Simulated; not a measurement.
**BSi₂H (singlet): correlated methods under varied settings at a displaced geometry (v1)**

Aim: run BSi₂H (singlet) at one geometry under a spread of methods and options, and see what each costs and gives.

Method: the settings change from run to run; program: unnamed code, Gaussian basis.

15 further runs of the same task are left out: 6 that didn't finish, 9 set aside as unsound or not needed.

## 1. What is computed

The geometry is a PBE0/def2-TZVP stationary point (not a proven minimum) with its atoms shifted at random (size 0.040 Å).

4 atoms, charge 0, spin multiplicity 1.

Atoms are counted from 1 here; the program's logs count them from 0.

Bond lengths: Si1–B2 1.825 Å, B2–Si3 1.711 Å, Si3–H4 1.512 Å. Angles: Si1–B2–Si3 177.0°, B2–Si3–H4 173.0°.

## 2. MP2 on UHF/STO-3G

Contents of in.yaml:

```yaml
crystal:
  periodic: [false, false, false]
  atoms:
    - {symbol: Si, position_ang: [0.002337, -0.001845, -2.600379]}
    - {symbol: B, position_ang: [0.001504, -0.017987, -0.775032]}
    - {symbol: Si, position_ang: [0.049468, 0.041323, 0.933955]}
    - {symbol: H, position_ang: [-0.053309, -0.021491, 2.441457]}
basis:
  gaussian: {orbitals: STO-3G}
magnetization: {spin_polarized: true, initial_magnetization: 0}
correlation: {method: mp2, electrons: outside_noble_gas}
scf: {lower_state_search: off}
```

Run with:

```sh
> dft run in.yaml --threads 1 --pin off --events-out ev --progress --plain --max-ram 2393MiB
```

Output:

```text
Functional definition: HF
  name "HF"
  cite "Fock, Z. Phys. 61, 126 (1930) doi:10.1007/BF01340294"
  parent pbe
  exchange = exact_x
  correlation = 0
these checks for a lower state are left out or cut short: stability, starts, cluster_reference, orbital_swaps, neighbouring_geometries, increment
265 factors; integrals over basis functions are off by at most 3.2e-5 eV
mean field evaluation 1: about -16212.5215 eV, gradient 1.2e1 eV
mean field evaluation 2: about -16212.5285 eV, gradient 1.2e1 eV
mean field evaluation 4: about -16213.9203 eV, gradient 2.7e0 eV
mean field evaluation 8: about -16214.0347 eV, gradient 1.4e-2 eV
mean field -16214.03417485 eV, -595.8547656588 hartree, gradient 7.5e-6 eV, S^2 0.000000; 0 other end points of the search recorded, 0 dependent functions left out
11 core orbitals not correlated: weight in the atoms' cores, before any rotation towards them, 0.999 or more for the frozen orbitals, at most 0.000 for the correlated occupied ones
reference -16214.03417485 eV, -595.8547656588 hartree; 6, 6 occupied and 7, 7 virtual orbitals, 265 factors
second order -5.40098377 eV of doubles, -0.00000000 eV of singles
Total energy: -16219.43515863 eV, -596.0532481515 hartree
Checks for a lower state left out: stability, starts, cluster_reference, orbital_swaps, neighbouring_geometries, increment
```

Wall time 0.12 s (1 thread of Arm Neoverse V2, shared host).

From the report: ⟨S²⟩ of the determinant 0.000 (pure singlet: 0.00).

## 3. CCSDT on UHF/6-31G

in.yaml: that of step 2 with these lines changed.

```diff
@@ -8,5 +8,4 @@
 basis:
-  gaussian: {orbitals: STO-3G}
+  gaussian: {orbitals: 6-31G}
 magnetization: {spin_polarized: true, initial_magnetization: 0}
-correlation: {method: mp2, electrons: outside_noble_gas}
-scf: {lower_state_search: off}
+correlation: {method: ccsdt, electrons: outside_noble_gas}
```

Same command.

Output (excerpt; [...] marks lines left out):

```text
Functional definition: HF
  name "HF"
  cite "Fock, Z. Phys. 61, 126 (1930) doi:10.1007/BF01340294"
  parent pbe
[...]
746 factors; integrals over basis functions are off by at most 1.3e-7 eV
[...]
mean field -16404.96018282 eV, -602.8711670374 hartree, gradient 1.7e-6 eV, S^2 1.172295; 18 other end points of the search recorded, 0 dependent functions left out
determinant -16404.96018282 eV, -602.8711670374 hartree, with singles and doubles -16409.60236367 eV, -603.0417640369 hartree
determinant -16403.75252798 eV, -602.8267865405 hartree, with singles and doubles -16407.84533410 eV, -602.9771943912 hartree
determinant -16402.34981233 eV, -602.7752376910 hartree, with singles and doubles -16407.59608281 eV, -602.9680345750 hartree
determinant -16402.30440633 eV, -602.7735690514 hartree, with singles and doubles -16407.56629904 eV, -602.9669400417 hartree
determinant -16404.35969840 eV, -602.8490996417 hartree, with singles and doubles -16409.63912779 eV, -603.0431150935 hartree
determinant -16404.96018282 eV, -602.8711670374 hartree, with singles and doubles -16409.62392265 eV, -603.0425563148 hartree
determinant -16404.35969840 eV, -602.8490996417 hartree, with singles and doubles -16409.63877314 eV, -603.0431020602 hartree
11 core orbitals not correlated: weight in the atoms' cores, before any rotation towards them, 1.000 or more for the frozen orbitals, at most 0.000 for the correlated occupied ones
reference -16404.96018282 eV, -602.8711670374 hartree; 6, 6 occupied and 20, 20 virtual orbitals, 746 factors
second order -3.38642472 eV of doubles, -0.00000000 eV of singles
cycle   1  -3.85562637 eV  change   -4.7e-1 eV  update   1.2e-1
[...]
cycle  25  -5.09458744 eV  change   -1.1e-7 eV  update   7.5e-7
Total energy: -16410.05477026 eV, -603.0583896724 hartree
```

Run time: 16 s. Hardware: 1 thread of Arm Neoverse V2, shared host.

From the report: ⟨S²⟩ of the determinant 1.172 (pure singlet: 0.00); correlation -5.0946 eV; T1 0.130; largest double amplitude 0.20. The determinant is far from a pure spin state, so its energy mixes those of several spin states (harmless only where they are near-degenerate, as at dissociation).

## 4. BCCD on RHF/cc-pVDZ

in.yaml: that of step 3 with these lines changed.

```diff
@@ -8,4 +8,5 @@
 basis:
-  gaussian: {orbitals: 6-31G}
-magnetization: {spin_polarized: true, initial_magnetization: 0}
-correlation: {method: ccsdt, electrons: outside_noble_gas}
+  gaussian: {orbitals: cc-pVDZ}
+magnetization: {spin_polarized: false}
+hamiltonian: {pseudopotentials: {relativity: none}}
+correlation: {method: bccd, electrons: valence}
```

The command is unchanged.

Output (excerpt; [...] marks lines left out):

```text
Functional definition: HF
  name "HF"
  cite "Fock, Z. Phys. 61, 126 (1930) doi:10.1007/BF01340294"
  parent pbe
[...]
545 factors; integrals over basis functions are off by at most 1.2e-3 eV
[...]
mean field -16406.38935594 eV, -602.9236881808 hartree, gradient 1.1e-6 eV, S^2 0.000000; 4 other end points of the search recorded, 0 dependent functions left out; unrestricted orbitals would lower it
11 core orbitals not correlated: weight in the atoms' cores, before any rotation towards them, 1.000 or more for the frozen orbitals, at most 0.000 for the correlated occupied ones
reference -16406.38935594 eV, -602.9236881808 hartree; 6, 6 occupied and 38, 38 virtual orbitals, 545 factors
second order -7.31589302 eV of doubles, -0.00000000 eV of singles
cycle   1  -7.47334106 eV  change   -1.6e-1 eV  update   1.4e-1
[...]
cycle  15  -7.94969781 eV  change   -3.0e-6 eV  update   5.1e-6
WARN: the results are in doubt because among natural orbitals full CI differs from the method by -0.102 eV
Total energy: -16414.33905375 eV, -603.2158341868 hartree
In doubt: among natural orbitals full CI differs from the method by -0.102 eV
```

Wall time 1.7 s (1 thread of Arm Neoverse V2, shared host).

From the report: correlation -7.9497 eV; largest double amplitude 0.13. Mind the lines of doubt at the end of the log.

## 5. BCCD on RHF/6-31G

in.yaml: that of step 4 with these lines changed.

```diff
@@ -8,5 +8,5 @@
 basis:
-  gaussian: {orbitals: cc-pVDZ}
+  gaussian: {orbitals: 6-31G}
 magnetization: {spin_polarized: false}
-hamiltonian: {pseudopotentials: {relativity: none}}
-correlation: {method: bccd, electrons: valence}
+correlation: {method: bccd, electrons: all}
+output: {forces: true}
```

The command is unchanged.

Output (excerpt; [...] marks lines left out):

```text
Functional definition: HF
  name "HF"
  cite "Fock, Z. Phys. 61, 126 (1930) doi:10.1007/BF01340294"
  parent pbe
[...]
438 factors; integrals over basis functions are off by at most 1.5e-4 eV
[...]
mean field -16404.35963286 eV, -602.8490972334 hartree, gradient 1.5e-6 eV, S^2 0.000000; 2 other end points of the search recorded, 0 dependent functions left out; unrestricted orbitals would lower it
reference -16404.35963286 eV, -602.8490972334 hartree; 17, 17 occupied and 20, 20 virtual orbitals, 438 factors
second order -5.03616513 eV of doubles, -0.00000000 eV of singles
cycle   1  -5.08938261 eV  change   -5.3e-2 eV  update   1.2e-1
[...]
cycle  16  -5.48320924 eV  change    8.4e-7 eV  update   6.1e-7
WARN: the results are in doubt because among natural orbitals full CI differs from the method by -0.104 eV
[...]
Total energy: -16409.84284210 eV, -603.0506014563 hartree
Atom 0 at     0.002337    -0.001845    -2.600379 Å, force     0.001293     0.014650    -1.221551 eV/Å
Atom 1 at     0.001504    -0.017987    -0.775032 Å, force    -0.039499    -0.079352    -1.332923 eV/Å
Atom 2 at     0.049468     0.041323     0.933955 Å, force    -0.015650     0.023724     2.774525 eV/Å
Atom 3 at    -0.053309    -0.021491     2.441457 Å, force     0.053856     0.040978    -0.220050 eV/Å
Dipole moment:     0.009647     0.012921     0.301676 e Å
In doubt: among natural orbitals full CI differs from the method by -0.104 eV
```

It took 3.3 s on 1 thread of Arm Neoverse V2, shared host.

From the report: correlation -5.4832 eV; largest double amplitude 0.13. Mind the lines of doubt at the end of the log.

## 6. MP2 on UHF/cc-pVDZ

in.yaml: that of step 5 with these lines changed.

```diff
@@ -8,5 +8,6 @@
 basis:
-  gaussian: {orbitals: 6-31G}
-magnetization: {spin_polarized: false}
-correlation: {method: bccd, electrons: all}
+  gaussian: {orbitals: cc-pVDZ}
+magnetization: {spin_polarized: true, initial_magnetization: 0}
+correlation: {method: mp2, electrons: outside_noble_gas}
+accuracy: high
 output: {forces: true}
```

Launched as before.

Output (excerpt; [...] marks lines left out):

```text
Functional definition: HF
  name "HF"
  cite "Fock, Z. Phys. 61, 126 (1930) doi:10.1007/BF01340294"
  parent pbe
[...]
1094 factors; integrals over basis functions are off by at most 3.7e-9 eV
[...]
mean field -16407.07156375 eV, -602.9487588554 hartree, gradient 2.9e-8 eV, S^2 1.235189; 18 other end points of the search recorded, 0 dependent functions left out
11 core orbitals not correlated: weight in the atoms' cores, before any rotation towards them, 1.000 or more for the frozen orbitals, at most 0.000 for the correlated occupied ones
reference -16407.07156375 eV, -602.9487588554 hartree; 6, 6 occupied and 38, 38 virtual orbitals, 1094 factors
second order -5.80008138 eV of doubles, -0.00000000 eV of singles
[...]
Total energy: -16412.87164513 eV, -603.1619079146 hartree
Atom 0 at     0.002337    -0.001845    -2.600379 Å, force     0.010799     0.018683    -1.257552 eV/Å
Atom 1 at     0.001504    -0.017987    -0.775032 Å, force    -0.051510    -0.081484    -1.037702 eV/Å
Atom 2 at     0.049468     0.041323     0.933955 Å, force    -0.042006     0.007977     2.932697 eV/Å
Atom 3 at    -0.053309    -0.021491     2.441457 Å, force     0.082717     0.054824    -0.637443 eV/Å
Dipole moment:     0.014578     0.017743     0.455404 e Å
```

It took 9 s on 1 thread of Arm Neoverse V2, shared host.

From the report: ⟨S²⟩ of the determinant 1.235 (pure singlet: 0.00). The determinant is far from a pure spin state, so its energy mixes those of several spin states (harmless only where they are near-degenerate, as at dissociation).

## 7. The runs in one table

 † marks a result that the program doubts.

```csv
level,correlated,functions,energy (eV),time
MP2 on UHF/STO-3G,outside noble gas,24,-16219.4352,0.12 s
CCSDT on UHF/6-31G,outside noble gas,37,-16410.0548,16 s
BCCD on RHF/cc-pVDZ †,valence,55,-16414.3391,1.7 s
BCCD on RHF/6-31G †,all,37,-16409.8428,3.3 s
MP2 on UHF/cc-pVDZ,outside noble gas,55,-16412.8716,9 s
```

## 8. What came out

| quantity | value |
| --- | --- |
| runs | 5 |
| quickest | MP2 on UHF/STO-3G, 0.12 s |
| slowest | CCSDT on UHF/6-31G, 16 s |

In words: Total energies in different bases, with other cores or another treatment of relativity can't be set against each other. CCSDT on UHF/6-31G took 133 times as long as MP2 on UHF/STO-3G; the jobs differ in more than the method.
